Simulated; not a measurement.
Chalcopyrite AgGaSe2

All values below come from PBE (PAW).

Settings: plane-wave cutoff 520 eV, 8×8×8 k mesh, Fermi–Dirac smearing 0.01 eV, no spin polarisation, scalar-relativistic PAW data made under PBE.

Cell (relaxed at this level):

AgGaSe$_{2}$ is taken in the tetragonal space group I-42d (No. 122), the chalcopyrite structure, Pearson symbol tI16. Conventional cell: a = 6.047 Å, b = 6.047 Å, c = 11.262 Å, α = 90.00°, β = 90.00°, γ = 90.00°. Ga on 4b is surrounded by 4 Se at 2.462 Å (tetrahedral). Ag on 4a is coordinated by 4 Se at 2.665 Å (tetrahedral). Se on 8d is coordinated by 2 Ga at 2.462 Å and 2 Ag at 2.665 Å (tetrahedral). (Neighbours: up to the widest gap in distance over summed covalent radii, below 1.35, at either atom; cation-cation and far metal-metal contacts left out.)
(The calculation used a cell of 8 atoms; values per cell refer to that cell.)

```
Item                                           Value
------------------------------------------  --------
bulk modulus B0                             50.3 GPa
band gap                                     0.21 eV
pressure derivative B′ of the bulk modulus       4.9
```

Measured, for comparison: band gap 1.83 eV (temperature not stated, no zero-point or thermal correction, direct or pseudo-direct at Γ; as tabulated in Ghosh et al. (2024), arXiv:2401.16805).

Note: the bulk modulus comes from volumes at which shape and atoms were relaxed.

Spin–orbit coupling is not included.

The computed numbers hold no vibrational or temperature effects.

The result took roughly 50 core-minutes.
